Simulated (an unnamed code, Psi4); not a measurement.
Molecule: C2Cl4, net charge 0, singlet state. SMILES: ClC(=C(Cl)Cl)Cl
Structure (B3LYP-D3(BJ)/def2-TZVP (unnamed code) minimum search):
```xyz
6

C     -0.0004    -0.0005     0.6696
C      0.0004     0.0005    -0.6696
Cl     0.0045     1.4501     1.5909
Cl    -0.0065    -1.4527     1.5885
Cl    -0.0045    -1.4501    -1.5909
Cl     0.0065     1.4527    -1.5885
```
Charge 0, spin multiplicity 1.

Wanted: enthalpy of formation at 298 K, in kcal/mol. Set-up: UHF or UKS for open shells; 6-31G* and kin with 6d, 5d where marked; spin-orbit terms left out; non-relativistic; no dispersion term unless named. Ab initio and DFT rows: single points at B3LYP-D3(BJ) geometries (unnamed code), with unscaled harmonic terms from B3LYP/6-31G* at its own minima, enthalpies of formation by atomisation with measured atoms.

```json
[
 {"species": "ClC(Cl)=C(Cl)Cl", "coefficient": "+1", "E at wB97X-D/6-31G* (Psi4), Eh": "-1916.85806", "E at B3LYP/def2-TZVPD (unnamed code), Eh": "-1917.11185", "H(298 K) - E, kcal/mol": "14.29"},
 {"species": "C atom", "coefficient": "-2", "E at wB97X-D/6-31G* (Psi4), Eh": "-37.83024", "E at B3LYP/def2-TZVPD (unnamed code), Eh": "-37.85953", "H(298 K) - E, kcal/mol": "-"},
 {"species": "Cl atom", "coefficient": "-4", "E at wB97X-D/6-31G* (Psi4), Eh": "-460.11663", "E at B3LYP/def2-TZVPD (unnamed code), Eh": "-460.16775", "H(298 K) - E, kcal/mol": "-"}
]
```

The atoms take no thermal term, since their enthalpies of formation at 0 K are used: the result is the sum of coefficient times E, plus the molecule's thermal term, plus number times (enthalpy of formation minus H(298) - H(0)) over the atoms. Measured values of the atoms (G2/97 table in ASE), kcal/mol:

```json
[
 {"atom": "C", "number": "2", "enthalpy of formation of the gas at 0 K": "169.98", "H(298) - H(0) of the element's standard state": "0.25"},
 {"atom": "Cl", "number": "4", "enthalpy of formation of the gas at 0 K": "28.59", "H(298) - H(0) of the element's standard state": "1.10"}
]
```

Measured values: G2/97 table in ASE (Curtiss et al.); they hold spin-orbit and core effects, anharmonicity.  Value to compare with, the measured value: -3.0 kcal/mol. 1 Eh = 627.5095 kcal/mol.

Task: Work the quantity out at each level, and compare with the measured value.

Result: 
- wB97X-D/6-31G*: the sum of coefficient times E is -0.73106 Eh, or -458.75 kcal/mol; the thermal terms add 14.29; the atoms' measured terms add 449.42. Result: 5.0 kcal/mol. Its error against the measured value is 8.0 kcal/mol.
- B3LYP/def2-TZVPD: the sum of coefficient times E is -0.72179 Eh, or -452.93 kcal/mol; the thermal terms add 14.29; the atoms' measured terms add 449.42. Result: 10.8 kcal/mol. Its error against the measured value is 13.8 kcal/mol.
